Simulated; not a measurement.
With plane-wave PAW PBEsol, MgSe in the rock salt structure (Fm-3m) relaxes to a = 5.449 Å. Se has 6 nearest neighbours from 2.72 Å (octahedral); Mg has 6 nearest neighbours from 2.72 Å (octahedral). Its formation energy from the elements is -1.26 eV/atom, with no fitted shifts.

It is gapped at this level: 1.78 eV (indirect). The valence maximum lies at Γ and the conduction minimum at X (3 equivalent valleys). The screened hybrid HSE06 puts the gap at 2.68 eV. Gap from PBEsol with spin–orbit coupling: 1.64 eV. The electron mass is 0.23, 0.23, 0.49 mₑ (principal values).

The bulk modulus is 647 kbar.

Measured, for comparison: a (Å) 5.460 [room temperature; as given in M J Lucero, T M Henderson, G E Scuseria, Journal of Physics Condensed Matter (2012), arXiv:1111.4515] against 5.449; ΔH_f (eV/atom) -1.52 [room temperature; 298 K; as given in Yubo Zhang, Daniil A. Kitchaev, Julia Yang et al., npj Computational Materials (2018), doi:10.1038/s41524-018-0065-z] against -1.26. The calculation is for a static lattice.

The cell was relaxed with PBEsol under the symmetry of its start. The references are the lowest solids computed at this level, not always the standard phases. Scalar-relativistic: spin–orbit coupling is off unless named, which matters more the heavier the elements.

Potentials: the later of the program's two PAW sets.
